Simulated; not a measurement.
GaNi (CsCl type, space group No. 221), plane-wave PAW PBE, all energies at zero smearing, with the estimated change up to a 700 eV cutoff added, with one set of potentials and settings (totals compare only within such a set). Cell of 2 atoms (1 Ni, 1 Ga): -9623.452 eV.

```tsv
element	reference phase	E (eV/atom)
Ni	Fm-3m, 1 atoms in the cell, spin-polarised	-5839.7239
Ga	Cmce, 4 atoms in the cell	-3783.0209
```

Formation energy per atom, worked out: (-9623.452 − 1×(-5839.7239) − 1×(-3783.0209))/2 = -0.354 eV/atom (-34 kJ per mol of atoms), at 0 K, without zero-point energy or fitted corrections.

Measured, for comparison: ΔH_f (eV/atom) -0.47 [room temperature; 298 K; as given in Amanda Wang, Ryan Kingsbury, Matthew McDermott et al., Scientific Reports (2021), doi:10.1038/s41598-021-94550-5] against -0.35. The calculation is for a static lattice.

Space group Pm-3m (CsCl type). The workflow started from an entry of the Crystallography Open Database (COD). Its standing as an ambient phase is unchecked. The PBE relaxation kept the symmetry of its start; its stability against distortions is not shown here. The workflow began spin-polarised and lost its moments. The references are the lowest solids computed at this level, not always the standard phases.

Potentials: the later of the program's two PAW sets.
